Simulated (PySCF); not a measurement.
# H2O2 (SMILES OO) at wB97M-V/def2-TZVPP

Aim: the vertical ionisation energy of H2O2 at wB97M-V/def2-TZVPP, from 2 runs. 

The results are computed with PySCF 2.14.0.

3 further runs of the same task are left out: 3 set aside as unsound or not needed.

**What is known from experiment.**

Hydrogen peroxide is a twisted chain in which a single O–O bond joins two hydroxyl groups turned out of a common plane. In the gas the O–O bond is 1.4518 ± 0.0006 Å long and the O–H bond 0.962 ± 0.001 Å, with an H–O–O angle of 100.0 ± 0.1° and a dihedral angle of 113.7 ± 0.2° [2]. These are equilibrium parameters, fitted to the rotational constants of HOOH, HOOD and DOOD after coupled-cluster corrections for vibration [2]. They can be compared directly with a computed minimum, though they are not wholly independent of theory.

The measured rotational constants describe the vibrating molecule. For the ground state of HOOH, A, B and C are 301730.35, 26168.41 and 25158.11 MHz, and for DOOD 165084.51, 23328.73 and 22018.50 MHz, all quoted from earlier work [2]. Vibrational averaging places them below the constants of the static equilibrium structure, so a calculation at the minimum should give larger ones.

The two hydroxyl groups can also tunnel through the trans barrier between mirror-image forms, which splits the ground state. In HOOD, studied by submillimetre and far-infrared spectroscopy in a flowing gas of mixed isotopologues at room temperature, the splitting is 173461.54 ± 0.02 MHz [2], or roughly 6 cm⁻¹. The fit includes interaction between the two sublevels and gives each its own constants: A, B and C are 212836.71, 24848.38 and 23397.99 MHz in the lower, and 212665.34, 24812.97 and 23447.92 MHz in the upper, with fit uncertainties below 0.1 MHz [2]. A static calculation has no such splitting; it appears only when the torsional motion is solved on the potential. It also depends strongly on isotope, and in HOOH is roughly twice as large.

The infrared bands belong to H₂O₂ in ices and are doubtful as frequencies of the free molecule. After electron-irradiated water ice had been warmed to 170 K and most of the water had sublimed, the residue showed the asymmetric bend at 1389 cm⁻¹, the symmetric bend at 1454 cm⁻¹ and their combination at 2848 cm⁻¹ [3]. In the crystalline water ice at 12 K the combination band lay at 2851 ± 2 cm⁻¹ and was about 45 cm⁻¹ wide [3]. Hydrogen bonding stiffens the bends, the asymmetric one most, and so puts them well above their gas-phase positions. H₂¹⁸O₂, formed at 10 K in an ice grown from acetylene, ¹⁸O₂ and hydrogen atoms, absorbed at 832 and 1384 cm⁻¹ in reflection–absorption spectra [1]; the lower band is probably the O–O stretch.

Sources

[1] "Formation of complex molecules in translucent clouds: Acetaldehyde, vinyl alcohol, ketene, and ethanol via nonenergetic processing of C2H2 ice" (2020, arXiv:2002.06971)
[2] "Accidental Interaction in the Torsional Spectrum of Singly Deuterated Hydrogen Peroxide HOOD" (2021, arXiv:2105.09186)
[3] "Formation of Hydrogen, Oxygen, and Hydrogen Peroxide in Electron Irradiated Crystalline Water Ice" (2005, arXiv:astro-ph/0511548)

The runs below aren't set against these values.

## Step 1: Starting point

H2O2 has 4 atoms, charge 0, and is taken as a singlet. As SMILES, `OO`. The coordinates come from a PBE0-D4/def2-TZVP relaxation.

Bond lengths: O1–O2 1.426 Å, O1–H3 0.965 Å, O2–H4 0.965 Å. Angles: O1–O2–H4 101.1°, O2–O1–H3 101.1°.

## Step 2: The energy at wB97M-V/def2-TZVPP

File input.py:

```python
from pyscf import gto, dft

mol = gto.M(
    atom='''
O     -0.919919    -1.098120     0.057826
O      0.091274     1.376477     0.390984
H      0.352245    -2.110824     0.883258
H      0.476400     1.832656    -1.332068
''',
    basis='def2-tzvpp',
    max_memory=1860,
    spin=0,
    charge=0,
    unit='bohr',
    verbose=3,
)

ks = dft.RKS(mol, xc='wb97m-v')
ks.conv_tol = 1e-10
ks.grids.level = 5
ks.nlcgrids.level = 1
ks.kernel()
if not ks.converged:
    ks = ks.newton().run(ks.mo_coeff, ks.mo_occ)

e_final = ks.e_tot
print('E = %.10f Eh' % e_final)
```

On the command line:

```console
$ OMP_NUM_THREADS=1 python input.py
```

Standard output:

```text
converged SCF energy = -151.571123697751
E = -151.5711236978 Eh
```

Run time: 26 s. Hardware: 1 thread of Arm Neoverse V2, shared host; peak memory 0.5 GiB.

## Step 3: The doublet cation

File job.py:

```python
from pyscf import gto, dft

mol = gto.Mole()
mol.atom = '''
O     -0.919919    -1.098120     0.057826
O      0.091274     1.376477     0.390984
H      0.352245    -2.110824     0.883258
H      0.476400     1.832656    -1.332068
'''
mol.charge = 1
mol.unit = 'bohr'
mol.max_memory = 1860
mol.basis = 'def2-tzvpp'
mol.spin = 1
mol.verbose = 3
mol.build()

mf = dft.UKS(mol, xc='wb97m-v')
mf.nlcgrids.level = 1
mf.grids.level = 5
mf.conv_tol = 1e-10
mf.kernel()
if not mf.converged:
    mf = mf.newton().run(mf.mo_coeff, mf.mo_occ)

etot = mf.e_tot
print('Final energy', etot)
```

On the command line:

```console
$ OMP_NUM_THREADS=1 python job.py
```

Standard output:

```text
WARN: HOMO -0.359415776109728 >= LUMO -0.359415776109735

converged SCF energy = -151.147928257084  <S^2> = 0.75348215  2S+1 = 2.0034791
Final energy -151.14792825708386
```

It took 47 s on 1 thread of Arm Neoverse V2, shared host; peak memory 0.52 GiB.

## Step 4: Results

At wB97M-V/def2-TZVPP:

```
                                          quantity          value
                        singlet H2O2: total energy  -151.57112 Eh
                       singlet H2O2: dipole moment         1.80 D
                         singlet H2O2: HOMO energy      -10.69 eV
                         singlet H2O2: LUMO energy        2.41 eV
                       singlet H2O2: HOMO–LUMO gap       13.10 eV
                      doublet cation: total energy  -151.14793 Eh
doublet cation: HOMO energy (highest over α and β)      -21.52 eV
 doublet cation: LUMO energy (lowest over α and β)      -12.39 eV
                              doublet cation: ⟨S²⟩          0.753
vertical ionisation energy (to the doublet cation)      11.516 eV
```

In words: The vertical ionisation energy comes to 11.52 eV (1111 kJ/mol). −ε(HOMO) before ionisation, 10.69 eV, is 0.83 eV below this ionisation energy. Mulliken charges (doublet cation) run from +0.18 on O1 to +0.32 on H3.
